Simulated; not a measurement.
# SiH₄O (singlet): PBE, r2SCAN, PBE0, B3LYP, r2SCANh over a scan of the distance O1–H3 along a hydrogen transfer, cc-pVTZ, part 2 of 3

Gaussian basis; cc-pVTZ, all electrons in the functionals. Earlier steps stand in the parts before.

### Step 10. r2SCAN, 1.208 Å

The input, in.yaml:

```yaml
crystal:
  periodic: [false, false, false]
  atoms:
    - {symbol: O, position_ang: [-1.764856, 0.017219, 0.000000]}
    - {symbol: H, position_ang: [-2.014166, 0.943795, 0.000000]}
    - {symbol: H, position_ang: [-0.556856, 0.017219, 0.000000]}
    - {symbol: Si, position_ang: [0.983144, 0.017219, 0.000000]}
    - {symbol: H, position_ang: [1.595324, -0.857065, 1.090012]}
    - {symbol: H, position_ang: [1.595324, -0.857065, -1.090012]}
basis:
  gaussian: {orbitals: cc-pVTZ}
magnetization: {spin_polarized: true, initial_magnetization: 0}
hamiltonian: {xc: {name: r2SCAN}}
output: {forces: true}
```

On the command line:

```bash
$ dft run in.yaml --threads 2 --pin off --events-out ev --progress --plain --max-ram 24576MiB --backend cuda --devices 0, --max-vram 18GiB
```

The log of the run:

```text
Functional definition: r2SCAN
  name "r2SCAN"
  cite "Furness, Kaplan, Ning, Perdew & Sun, J. Phys. Chem. Lett. 11, 8208 (2020) doi:10.1021/acs.jpclett.0c02405"
  cite "Furness, Kaplan, Ning, Perdew & Sun, J. Phys. Chem. Lett. 11, 9248 (2020) doi:10.1021/acs.jpclett.0c03077"
  parent r2scan
  parameter k0 = 0.174
  parameter k1 = 0.065
  parameter a1 = 4.9479
  exchange = r2scan_x(k0 = k0, k1 = k1, a1 = a1)
  correlation = r2scan_c
682 factors; their error is unknown
mean field evaluation 1: about -9976.7561 eV, gradient 4.6e1 eV
mean field evaluation 2: about -9809.7530 eV, gradient 1.4e2 eV
mean field evaluation 4: about -9981.3574 eV, gradient 2.5e1 eV
mean field evaluation 8: about -9985.4532 eV, gradient 2.6e-1 eV
mean field evaluation 16: about -9985.4240 eV, gradient 3.6e-5 eV
mean field evaluation 32: about -9981.7036 eV, gradient 9.8e0 eV
mean field -9985.48468568 eV, -366.9597937942 hartree, gradient 2.3e-5 eV, S^2 0.392353; 3 other end points of the search recorded, 0 dependent functions left out
the calculation of the forces begins
reference -9985.48469717 eV, -366.9597942165 hartree; 13, 13 occupied and 107, 107 virtual orbitals, 682 factors
Total energy: -9985.48469717 eV, -366.9597942165 hartree
Atom 0 at    -1.764856     0.017219     0.000000 Å, force     1.067818    -1.296122     0.000000 eV/Å
Atom 1 at    -2.014166     0.943795     0.000000 Å, force     0.438386     0.520426    -0.000000 eV/Å
Atom 2 at    -0.556856     0.017219     0.000000 Å, force    -4.111385     1.039083    -0.000000 eV/Å
Atom 3 at     0.983144     0.017219     0.000000 Å, force     3.069307    -0.933611     0.000000 eV/Å
Atom 4 at     1.595324    -0.857065     1.090012 Å, force    -0.232063     0.335112     0.090683 eV/Å
Atom 5 at     1.595324    -0.857065    -1.090012 Å, force    -0.232063     0.335112    -0.090683 eV/Å
Dipole moment:     0.267786     0.334318    -0.000000 e Å
```

It took 11 s on 1 × H100 (card shared with other runs) with 2 threads of AMD EPYC 7R13, shared host; peak host memory 0.79 GiB.

From the report: ⟨S²⟩ of the determinant 0.392 (pure singlet: 0.00).

From 0.960 Å: +0.695 eV.

### Step 11. r2SCAN, 1.308 Å

The input, in.yaml:

```yaml
crystal:
  periodic: [false, false, false]
  atoms:
    - {symbol: O, position_ang: [-1.766951, 0.017219, 0.000000]}
    - {symbol: H, position_ang: [-2.016260, 0.943795, 0.000000]}
    - {symbol: H, position_ang: [-0.458951, 0.017219, 0.000000]}
    - {symbol: Si, position_ang: [0.981049, 0.017219, 0.000000]}
    - {symbol: H, position_ang: [1.593230, -0.857065, 1.090012]}
    - {symbol: H, position_ang: [1.593230, -0.857065, -1.090012]}
basis:
  gaussian: {orbitals: cc-pVTZ}
magnetization: {spin_polarized: true, initial_magnetization: 0}
hamiltonian: {xc: {name: r2SCAN}}
```

Same command.

The log of the run, shortened:

```text
Functional definition: r2SCAN
  name "r2SCAN"
  cite "Furness, Kaplan, Ning, Perdew & Sun, J. Phys. Chem. Lett. 11, 8208 (2020) doi:10.1021/acs.jpclett.0c02405"
  cite "Furness, Kaplan, Ning, Perdew & Sun, J. Phys. Chem. Lett. 11, 9248 (2020) doi:10.1021/acs.jpclett.0c03077"
  parent r2scan
[...]
682 factors; their error is unknown
[...]
mean field -9985.06158744 eV, -366.9442452206 hartree, gradient 1.8e-5 eV, S^2 0.570808; 3 other end points of the search recorded, 0 dependent functions left out
reference -9985.06159896 eV, -366.9442456440 hartree; 13, 13 occupied and 107, 107 virtual orbitals, 682 factors
Total energy: -9985.06159896 eV, -366.9442456440 hartree
```

Run time: 7 s. Hardware: 1 × H100 (card shared with other runs) with 2 threads of AMD EPYC 7R13, shared host; peak host memory 0.8 GiB.

From the report: ⟨S²⟩ of the determinant 0.571 (pure singlet: 0.00). The determinant is far from a pure spin state, so its energy mixes those of several spin states (harmless only where they are near-degenerate, as at dissociation).

From 0.960 Å: +1.118 eV.

### Step 12. PBE0, 0.960 Å

The input, in.yaml:

```yaml
crystal:
  periodic: [false, false, false]
  atoms:
    - {symbol: O, position_ang: [-1.759651, 0.017219, 0.000000]}
    - {symbol: H, position_ang: [-2.008961, 0.943795, 0.000000]}
    - {symbol: H, position_ang: [-0.800122, 0.017219, 0.000000]}
    - {symbol: Si, position_ang: [0.988349, 0.017219, 0.000000]}
    - {symbol: H, position_ang: [1.600529, -0.857065, 1.090012]}
    - {symbol: H, position_ang: [1.600529, -0.857065, -1.090012]}
basis:
  gaussian: {orbitals: cc-pVTZ}
magnetization: {spin_polarized: true, initial_magnetization: 0}
hamiltonian: {xc: {name: PBE0}}
output: {forces: true, orbitals: {seedname: orbitals}}
```

Launched as before.

The log of the run, shortened:

```text
Functional definition: PBE0
  name "PBE0"
  cite "Adamo & Barone, J. Chem. Phys. 110, 6158 (1999) doi:10.1063/1.478522"
  cite "Perdew, Burke & Ernzerhof, Phys. Rev. Lett. 77, 3865 (1996) doi:10.1103/PhysRevLett.77.3865"
  parent pbe
[...]
691 factors; their error is unknown
[...]
mean field -9982.41514880 eV, -366.8469903945 hartree, gradient 5.1e-6 eV, S^2 0.000000; 1 other end points of the search recorded, 0 dependent functions left out
[...]
Atom 2 at    -0.800122     0.017219     0.000000 Å, force    -0.236657     0.752769    -0.000000 eV/Å
Atom 3 at     0.988349     0.017219     0.000000 Å, force     2.089001    -0.196725    -0.000000 eV/Å
Atom 4 at     1.600529    -0.857065     1.090012 Å, force    -0.077084     0.034798     0.033853 eV/Å
Atom 5 at     1.600529    -0.857065    -1.090012 Å, force    -0.077084     0.034798    -0.033853 eV/Å
Dipole moment:     0.232073     0.297228     0.000000 e Å
```

It took 6 s on 1 × H100 (card shared with other runs) with 2 threads of AMD EPYC 7R13, shared host; peak host memory 0.8 GiB.

From the report: ⟨S²⟩ of the determinant 0.000 (pure singlet: 0.00).

### Step 13. PBE0, 1.009 Å

The input, in.yaml:

```yaml
crystal:
  periodic: [false, false, false]
  atoms:
    - {symbol: O, position_ang: [-1.760687, 0.017219, 0.000000]}
    - {symbol: H, position_ang: [-2.009997, 0.943795, 0.000000]}
    - {symbol: H, position_ang: [-0.751687, 0.017219, 0.000000]}
    - {symbol: Si, position_ang: [0.987313, 0.017219, 0.000000]}
    - {symbol: H, position_ang: [1.599493, -0.857065, 1.090012]}
    - {symbol: H, position_ang: [1.599493, -0.857065, -1.090012]}
basis:
  gaussian: {orbitals: cc-pVTZ}
magnetization: {spin_polarized: true, initial_magnetization: 0}
hamiltonian: {xc: {name: PBE0}}
output: {forces: true, orbitals: {seedname: orbitals}}
```

Launched as before.

The log of the run, shortened:

```text
Functional definition: PBE0
  name "PBE0"
  cite "Adamo & Barone, J. Chem. Phys. 110, 6158 (1999) doi:10.1063/1.478522"
  cite "Perdew, Burke & Ernzerhof, Phys. Rev. Lett. 77, 3865 (1996) doi:10.1103/PhysRevLett.77.3865"
  parent pbe
[...]
691 factors; their error is unknown
[...]
mean field -9982.35070049 eV, -366.8446219628 hartree, gradient 5.0e-6 eV, S^2 0.000000; 1 other end points of the search recorded, 0 dependent functions left out
[...]
Atom 2 at    -0.751687     0.017219     0.000000 Å, force    -2.239396     0.888183    -0.000000 eV/Å
Atom 3 at     0.987313     0.017219     0.000000 Å, force     2.241147    -0.280449    -0.000000 eV/Å
Atom 4 at     1.599493    -0.857065     1.090012 Å, force    -0.085485     0.057432     0.035353 eV/Å
Atom 5 at     1.599493    -0.857065    -1.090012 Å, force    -0.085485     0.057432    -0.035353 eV/Å
Dipole moment:     0.252451     0.301326    -0.000000 e Å
```

It took 6 s on 1 × H100 (card shared with other runs) with 2 threads of AMD EPYC 7R13, shared host; peak host memory 0.79 GiB.

From the report: ⟨S²⟩ of the determinant 0.000 (pure singlet: 0.00).

From 0.960 Å: +0.064 eV.

### Step 14. PBE0, 1.109 Å

The input, in.yaml:

```yaml
crystal:
  periodic: [false, false, false]
  atoms:
    - {symbol: O, position_ang: [-1.762782, 0.017219, 0.000000]}
    - {symbol: H, position_ang: [-2.012092, 0.943795, 0.000000]}
    - {symbol: H, position_ang: [-0.653782, 0.017219, 0.000000]}
    - {symbol: Si, position_ang: [0.985218, 0.017219, 0.000000]}
    - {symbol: H, position_ang: [1.597398, -0.857065, 1.090012]}
    - {symbol: H, position_ang: [1.597398, -0.857065, -1.090012]}
basis:
  gaussian: {orbitals: cc-pVTZ}
magnetization: {spin_polarized: true, initial_magnetization: 0}
hamiltonian: {xc: {name: PBE0}}
output: {forces: true, orbitals: {seedname: orbitals}}
```

Launched as before.

The log of the run, shortened:

```text
Functional definition: PBE0
  name "PBE0"
  cite "Adamo & Barone, J. Chem. Phys. 110, 6158 (1999) doi:10.1063/1.478522"
  cite "Perdew, Burke & Ernzerhof, Phys. Rev. Lett. 77, 3865 (1996) doi:10.1103/PhysRevLett.77.3865"
  parent pbe
[...]
691 factors; their error is unknown
[...]
mean field -9982.00608885 eV, -366.8319577185 hartree, gradient 8.1e-6 eV, S^2 0.143279; 3 other end points of the search recorded, 0 dependent functions left out
[...]
Atom 2 at    -0.653782     0.017219     0.000000 Å, force    -4.266747     1.049628    -0.000000 eV/Å
Atom 3 at     0.985218     0.017219     0.000000 Å, force     2.640082    -0.591036     0.000000 eV/Å
Atom 4 at     1.597398    -0.857065     1.090012 Å, force    -0.136423     0.174462     0.061832 eV/Å
Atom 5 at     1.597398    -0.857065    -1.090012 Å, force    -0.136423     0.174462    -0.061832 eV/Å
Dipole moment:     0.289078     0.317805     0.000000 e Å
```

Wall time 4.7 s (1 × H100 (card shared with other runs) with 2 threads of AMD EPYC 7R13, shared host); peak host memory 0.8 GiB.

From the report: ⟨S²⟩ of the determinant 0.143 (pure singlet: 0.00).

From 0.960 Å: +0.409 eV.

### Step 15. PBE0, 1.208 Å

The input, in.yaml:

```yaml
crystal:
  periodic: [false, false, false]
  atoms:
    - {symbol: O, position_ang: [-1.764856, 0.017219, 0.000000]}
    - {symbol: H, position_ang: [-2.014166, 0.943795, 0.000000]}
    - {symbol: H, position_ang: [-0.556856, 0.017219, 0.000000]}
    - {symbol: Si, position_ang: [0.983144, 0.017219, 0.000000]}
    - {symbol: H, position_ang: [1.595324, -0.857065, 1.090012]}
    - {symbol: H, position_ang: [1.595324, -0.857065, -1.090012]}
basis:
  gaussian: {orbitals: cc-pVTZ}
magnetization: {spin_polarized: true, initial_magnetization: 0}
hamiltonian: {xc: {name: PBE0}}
output: {forces: true, orbitals: {seedname: orbitals}}
```

Launched as before.

The log of the run, shortened:

```text
Functional definition: PBE0
  name "PBE0"
  cite "Adamo & Barone, J. Chem. Phys. 110, 6158 (1999) doi:10.1063/1.478522"
  cite "Perdew, Burke & Ernzerhof, Phys. Rev. Lett. 77, 3865 (1996) doi:10.1103/PhysRevLett.77.3865"
  parent pbe
[...]
691 factors; their error is unknown
[...]
mean field -9981.55861804 eV, -366.8155134695 hartree, gradient 9.3e-6 eV, S^2 0.374226; 3 other end points of the search recorded, 0 dependent functions left out
[...]
Atom 2 at    -0.556856     0.017219     0.000000 Å, force    -4.593687     1.056369     0.000000 eV/Å
Atom 3 at     0.983144     0.017219     0.000000 Å, force     3.176562    -0.946757    -0.000000 eV/Å
Atom 4 at     1.595324    -0.857065     1.090012 Å, force    -0.213023     0.329628     0.102329 eV/Å
Atom 5 at     1.595324    -0.857065    -1.090012 Å, force    -0.213023     0.329628    -0.102329 eV/Å
Dipole moment:     0.296130     0.336419    -0.000000 e Å
```

It took 7 s on 1 × H100 (card shared with other runs) with 2 threads of AMD EPYC 7R13, shared host; peak host memory 0.8 GiB.

From the report: ⟨S²⟩ of the determinant 0.374 (pure singlet: 0.00).

From 0.960 Å: +0.857 eV.

### Step 16. PBE0, 1.308 Å

The input, in.yaml:

```yaml
crystal:
  periodic: [false, false, false]
  atoms:
    - {symbol: O, position_ang: [-1.766951, 0.017219, 0.000000]}
    - {symbol: H, position_ang: [-2.016260, 0.943795, 0.000000]}
    - {symbol: H, position_ang: [-0.458951, 0.017219, 0.000000]}
    - {symbol: Si, position_ang: [0.981049, 0.017219, 0.000000]}
    - {symbol: H, position_ang: [1.593230, -0.857065, 1.090012]}
    - {symbol: H, position_ang: [1.593230, -0.857065, -1.090012]}
basis:
  gaussian: {orbitals: cc-pVTZ}
magnetization: {spin_polarized: true, initial_magnetization: 0}
hamiltonian: {xc: {name: PBE0}}
output: {orbitals: {seedname: orbitals}}
```

The command is unchanged.

The log of the run, shortened:

```text
Functional definition: PBE0
  name "PBE0"
  cite "Adamo & Barone, J. Chem. Phys. 110, 6158 (1999) doi:10.1063/1.478522"
  cite "Perdew, Burke & Ernzerhof, Phys. Rev. Lett. 77, 3865 (1996) doi:10.1103/PhysRevLett.77.3865"
  parent pbe
[...]
691 factors; their error is unknown
[...]
mean field -9981.10271862 eV, -366.7987594750 hartree, gradient 1.2e-5 eV, S^2 0.590678; 3 other end points of the search recorded, 0 dependent functions left out
reference -9981.10274266 eV, -366.7987603582 hartree; 13, 13 occupied and 107, 107 virtual orbitals, 691 factors
Total energy: -9981.10274266 eV, -366.7987603582 hartree
```

It took 8.5 s on 1 × H100 (card shared with other runs) with 2 threads of AMD EPYC 7R13, shared host; peak host memory 0.79 GiB.

From the report: ⟨S²⟩ of the determinant 0.591 (pure singlet: 0.00). The determinant is far from a pure spin state, so its energy mixes those of several spin states (harmless only where they are near-degenerate, as at dissociation).

From 0.960 Å: +1.312 eV.

### Step 17. B3LYP, 0.960 Å

The input, in.yaml:

```yaml
crystal:
  periodic: [false, false, false]
  atoms:
    - {symbol: O, position_ang: [-1.759651, 0.017219, 0.000000]}
    - {symbol: H, position_ang: [-2.008961, 0.943795, 0.000000]}
    - {symbol: H, position_ang: [-0.800122, 0.017219, 0.000000]}
    - {symbol: Si, position_ang: [0.988349, 0.017219, 0.000000]}
    - {symbol: H, position_ang: [1.600529, -0.857065, 1.090012]}
    - {symbol: H, position_ang: [1.600529, -0.857065, -1.090012]}
basis:
  gaussian: {orbitals: cc-pVTZ}
magnetization: {spin_polarized: true, initial_magnetization: 0}
hamiltonian: {xc: {name: B3LYP}}
```

Same command.

The log of the run, shortened:

```text
Functional definition: B3LYP
  name "B3LYP"
  cite "Stephens, Devlin, Chabalowski & Frisch, J. Phys. Chem. 98, 11623 (1994) doi:10.1021/j100096a001"
  cite "Becke, Phys. Rev. A 38, 3098 (1988) doi:10.1103/PhysRevA.38.3098"
  cite "Lee, Yang & Parr, Phys. Rev. B 37, 785 (1988) doi:10.1103/PhysRevB.37.785"
  cite "Vosko, Wilk & Nusair, Can. J. Phys. 58, 1200 (1980) doi:10.1139/p80-159"
[...]
691 factors; their error is unknown
[...]
mean field -9988.89458387 eV, -367.0851052413 hartree, gradient 2.0e-5 eV, S^2 0.000000; 1 other end points of the search recorded, 0 dependent functions left out
reference -9988.89478489 eV, -367.0851126285 hartree; 13, 13 occupied and 107, 107 virtual orbitals, 691 factors
Total energy: -9988.89478489 eV, -367.0851126285 hartree
```

Wall time 7.5 s (1 × H100 (card shared with other runs) with 2 threads of AMD EPYC 7R13, shared host); peak host memory 0.79 GiB.

From the report: ⟨S²⟩ of the determinant 0.000 (pure singlet: 0.00).

### Step 18. B3LYP, 1.009 Å

The input, in.yaml:

```yaml
crystal:
  periodic: [false, false, false]
  atoms:
    - {symbol: O, position_ang: [-1.760687, 0.017219, 0.000000]}
    - {symbol: H, position_ang: [-2.009997, 0.943795, 0.000000]}
    - {symbol: H, position_ang: [-0.751687, 0.017219, 0.000000]}
    - {symbol: Si, position_ang: [0.987313, 0.017219, 0.000000]}
    - {symbol: H, position_ang: [1.599493, -0.857065, 1.090012]}
    - {symbol: H, position_ang: [1.599493, -0.857065, -1.090012]}
basis:
  gaussian: {orbitals: cc-pVTZ}
magnetization: {spin_polarized: true, initial_magnetization: 0}
hamiltonian: {xc: {name: B3LYP}}
```

The command is unchanged.

The log of the run, shortened:

```text
Functional definition: B3LYP
  name "B3LYP"
  cite "Stephens, Devlin, Chabalowski & Frisch, J. Phys. Chem. 98, 11623 (1994) doi:10.1021/j100096a001"
  cite "Becke, Phys. Rev. A 38, 3098 (1988) doi:10.1103/PhysRevA.38.3098"
  cite "Lee, Yang & Parr, Phys. Rev. B 37, 785 (1988) doi:10.1103/PhysRevB.37.785"
  cite "Vosko, Wilk & Nusair, Can. J. Phys. 58, 1200 (1980) doi:10.1139/p80-159"
[...]
691 factors; their error is unknown
[...]
mean field -9988.83624448 eV, -367.0829613082 hartree, gradient 6.0e-6 eV, S^2 0.000000; 1 other end points of the search recorded, 0 dependent functions left out
reference -9988.83644542 eV, -367.0829686925 hartree; 13, 13 occupied and 107, 107 virtual orbitals, 691 factors
Total energy: -9988.83644542 eV, -367.0829686925 hartree
```

Wall time 6.5 s (1 × H100 (card shared with other runs) with 2 threads of AMD EPYC 7R13, shared host); peak host memory 0.79 GiB.

From the report: ⟨S²⟩ of the determinant 0.000 (pure singlet: 0.00).

From 0.960 Å: +0.058 eV.

(Continued in part 3 of 3.)
